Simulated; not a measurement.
# CPO+ (triplet): correlated methods under varied settings

What do other methods and options give for CPO+ (triplet) at this geometry, and how long do they take?

Computed with an electronic-structure code, Gaussian basis. Level: the settings change from run to run.

16 further runs of the same task are left out: 4 that didn't finish, 12 set aside as unsound or not needed. Runs told in other sessions of the task aren't counted.

### Step 1. The geometry

The geometry is a PBE0/def2-TZVP stationary point (not a proven minimum) of the parent state, kept for this charge and spin.

3 atoms, charge 1, spin multiplicity 3.

Atoms are counted from 1 here; the program's logs count them from 0.

Bond lengths: O1–C2 1.157 Å, C2–P3 1.656 Å. Angles: O1–C2–P3 180.0°.

### Step 2. BCCD(T) on UHF/6-31G*

Contents of in.yaml:

```yaml
crystal:
  periodic: [false, false, false]
  atoms:
    - {symbol: O, position_ang: [0.000000, 0.000000, 1.323100]}
    - {symbol: C, position_ang: [0.000000, 0.000000, 0.166400]}
    - {symbol: P, position_ang: [0.000000, 0.000000, -1.489500]}
basis:
  gaussian: {orbitals: "6-31G*"}
total_charge: 1
magnetization: {spin_polarized: true, initial_magnetization: 2}
correlation: {method: bccd_t, electrons: outside_noble_gas, diis_vectors: 1}
output: {forces: true}
```

Launch:

```bash
$ dft run in.yaml --threads 1 --pin off --events-out ev --progress --plain --max-ram 2393MiB
```

Standard output, cut to the lines that bear on the results:

```text
Functional definition: HF
  name "HF"
  cite "Fock, Z. Phys. 61, 126 (1930) doi:10.1007/BF01340294"
  parent pbe
[...]
438 factors; integrals over basis functions are off by at most 6.7e-4 eV
[...]
mean field -12329.69702682 eV, -453.1080083670 hartree, gradient 2.2e-6 eV, S^2 2.143952; 0 other end points of the search recorded, 0 dependent functions left out
7 core orbitals not correlated: weight in the atoms' cores, before any rotation towards them, 1.000 or more for the frozen orbitals, at most 0.000 for the correlated occupied ones
reference -12329.69702682 eV, -453.1080083670 hartree; 8, 6 occupied and 34, 36 virtual orbitals, 438 factors
second order -9.61782730 eV of doubles, -0.00000000 eV of singles
cycle   1  -9.66264340 eV  change   -4.5e-2 eV  update   1.1e-1
[...]
cycle  35  -10.23405303 eV  change    1.4e-6 eV  update   7.7e-7
perturbative correction -0.49758744 eV, -0.0182860010 hartree
[...]
Total energy: -12340.42866729 eV, -453.5023888800 hartree
Atom 0 at     0.000000     0.000000     1.323100 Å, force    -0.000000     0.000000    -0.691798 eV/Å
Atom 1 at     0.000000     0.000000     0.166400 Å, force     0.000000    -0.000000     4.275387 eV/Å
Atom 2 at     0.000000     0.000000    -1.489500 Å, force     0.000000    -0.000000    -3.583588 eV/Å
Dipole moment:    -0.000000    -0.000000    -0.344785 e Å
```

Run time: 10 s. Hardware: 1 thread of Arm Neoverse V1, shared host.

From the report: ⟨S²⟩ of the determinant 2.144 (pure triplet: 2.00); correlation -10.7316 eV; largest double amplitude 0.06.

### Step 3. CCSD on ROHF/cc-pVDZ

Contents of in.yaml:

```yaml
crystal:
  periodic: [false, false, false]
  atoms:
    - {symbol: O, position_ang: [0.000000, 0.000000, 1.323100]}
    - {symbol: C, position_ang: [0.000000, 0.000000, 0.166400]}
    - {symbol: P, position_ang: [0.000000, 0.000000, -1.489500]}
basis:
  gaussian: {orbitals: cc-pVDZ}
total_charge: 1
magnetization: {spin_polarized: false, initial_magnetization: 2}
correlation: {method: ccsd, electrons: valence}
scf: {lower_state_search: full}
output: {forces: true}
```

Launched as before.

Standard output, cut to the lines that bear on the results:

```text
Functional definition: HF
  name "HF"
  cite "Fock, Z. Phys. 61, 126 (1930) doi:10.1007/BF01340294"
  parent pbe
[...]
454 factors; integrals over basis functions are off by at most 1.3e-3 eV
[...]
mean field -12330.11457358 eV, -453.1233529271 hartree, gradient 1.4e-6 eV, S^2 2.000000; 7 other end points of the search recorded, 0 dependent functions left out
7 core orbitals not correlated: weight in the atoms' cores, before any rotation towards them, 1.000 or more for the frozen orbitals, at most 0.000 for the correlated occupied ones
reference -12330.11457358 eV, -453.1233529271 hartree; 8, 6 occupied and 31, 33 virtual orbitals, 454 factors
second order -10.37716889 eV of doubles, -0.10661370 eV of singles
cycle   1  -10.23651341 eV  change    2.5e-1 eV  update   1.3e-1
[...]
cycle  14  -10.84481990 eV  change   -1.1e-6 eV  update   5.5e-7
[...]
Total energy: -12340.95939347 eV, -453.5218927074 hartree
Atom 0 at     0.000000     0.000000     1.323100 Å, force     0.000000    -0.000000    -2.023945 eV/Å
Atom 1 at     0.000000     0.000000     0.166400 Å, force    -0.000000    -0.000000     6.103640 eV/Å
Atom 2 at     0.000000     0.000000    -1.489500 Å, force     0.000000     0.000000    -4.079696 eV/Å
Dipole moment:     0.000000    -0.000000    -0.349270 e Å
```

Run time: 4.9 s. Hardware: 1 thread of Arm Neoverse V1, shared host.

From the report: correlation -10.8448 eV; T1 0.030; largest double amplitude 0.06.

### Step 4. CCSD(T) on ROHF/def2-SVP

Contents of in.yaml:

```yaml
crystal:
  periodic: [false, false, false]
  atoms:
    - {symbol: O, position_ang: [0.000000, 0.000000, 1.323100]}
    - {symbol: C, position_ang: [0.000000, 0.000000, 0.166400]}
    - {symbol: P, position_ang: [0.000000, 0.000000, -1.489500]}
basis:
  gaussian: {orbitals: def2-SVP}
total_charge: 1
magnetization: {spin_polarized: false, initial_magnetization: 2}
correlation: {method: ccsd_t, electrons: all}
accuracy: high
scf: {lower_state_search: off}
```

Launched as before.

Standard output, cut to the lines that bear on the results:

```text
Functional definition: HF
  name "HF"
  cite "Fock, Z. Phys. 61, 126 (1930) doi:10.1007/BF01340294"
  parent pbe
[...]
838 factors; integrals over basis functions are off by at most 3.8e-9 eV
[...]
mean field -12324.29742389 eV, -452.9095766191 hartree, gradient 7.5e-8 eV, S^2 2.000000; 0 other end points of the search recorded, 0 dependent functions left out
reference -12324.29742389 eV, -452.9095766191 hartree; 15, 13 occupied and 31, 33 virtual orbitals, 838 factors
second order -10.76475868 eV of doubles, -0.10750107 eV of singles
cycle   1  -10.58361006 eV  change    2.9e-1 eV  update   1.3e-1
[...]
cycle  23  -11.19507242 eV  change   3.6e-10 eV  update   1.2e-9
perturbative correction -0.47298404 eV, -0.0173818429 hartree
Total energy: -12335.96548035 eV, -453.3383697852 hartree
Checks for a lower state left out: stability, starts, cluster_reference, orbital_swaps, neighbouring_geometries, increment
```

Run time: 7.5 s. Hardware: 1 thread of Arm Neoverse V1, shared host.

From the report: correlation -11.6681 eV; T1 0.021; largest double amplitude 0.06.

### Step 5. CISD/cc-pVDZ

Contents of in.yaml:

```yaml
crystal:
  periodic: [false, false, false]
  atoms:
    - {symbol: O, position_ang: [0.000000, 0.000000, 1.323100]}
    - {symbol: C, position_ang: [0.000000, 0.000000, 0.166400]}
    - {symbol: P, position_ang: [0.000000, 0.000000, -1.489500]}
basis:
  gaussian: {orbitals: cc-pVDZ}
total_charge: 1
magnetization: {spin_polarized: false, initial_magnetization: 2}
hamiltonian: {pseudopotentials: {relativity: scalar}}
correlation: {active_space: {ras: {orbitals: [6, 2, 31], electrons: 14, max_holes: 2, max_particles: 2}, fixed_orbitals: true}}
output: {forces: true}
```

Same command.

Standard output, cut to the lines that bear on the results:

```text
Functional definition: HF
  name "HF"
  cite "Fock, Z. Phys. 61, 126 (1930) doi:10.1007/BF01340294"
  parent pbe
[...]
454 factors; integrals over basis functions are off by at most 1.3e-3 eV
[...]
mean field -12351.68691554 eV, -453.9161218719 hartree, gradient 1.4e-6 eV, S^2 2.000000; 2 other end points of the search recorded, 0 dependent functions left out
reference -12351.68691554 eV, -453.9161218719 hartree; 15, 13 occupied and 31, 33 virtual orbitals, 454 factors
state -12361.43839829 eV, -454.2744822532 hartree
[...]
Total energy: -12361.43839829 eV, -454.2744822532 hartree
Relativity: scalar
Atom 0 at     0.000000     0.000000     1.323100 Å, force    -0.000000    -0.000000    -3.409151 eV/Å
Atom 1 at     0.000000     0.000000     0.166400 Å, force    -0.000000     0.000000     7.415701 eV/Å
Atom 2 at     0.000000     0.000000    -1.489500 Å, force     0.000000     0.000000    -4.006550 eV/Å
Dipole moment:    -0.000000     0.000000    -0.386763 e Å
```

It took 16 s on 1 thread of Arm Neoverse V1, shared host.

From the report: 76,354 determinants.

### Step 6. The runs in one table

Where basis and cores are those of an earlier UCCSDT(Q)/cc-pVDZ run (-12341.5021 eV), and the records show the same count of frozen orbitals and kind of state, the miss against it is given; a blank cell means that this couldn't be shown.

```
                        level         correlated  functions  energy (eV)  from UCCSDT(Q) (meV)   time
        BCCD(T) on UHF/6-31G*  outside noble gas         49  -12340.4287                         10 s
         CCSD on ROHF/cc-pVDZ            valence         46  -12340.9594                 542.7  4.9 s
     CCSD(T) on ROHF/def2-SVP                all         46  -12335.9655                        7.5 s
CISD/cc-pVDZ (relativity set)  outside noble gas         46  -12361.4384                         16 s
```

### Step 7. Outcome

| quantity | value |
| --- | --- |
| runs | 4 |
| quickest | CCSD on ROHF/cc-pVDZ, 4.9 s |
| slowest | CISD/cc-pVDZ (relativity set), 16 s |

What this shows: Total energies in different bases, with other cores or another treatment of relativity can't be set against each other. CISD/cc-pVDZ (relativity set) took 3 times as long as CCSD on ROHF/cc-pVDZ; the jobs differ in more than the method.
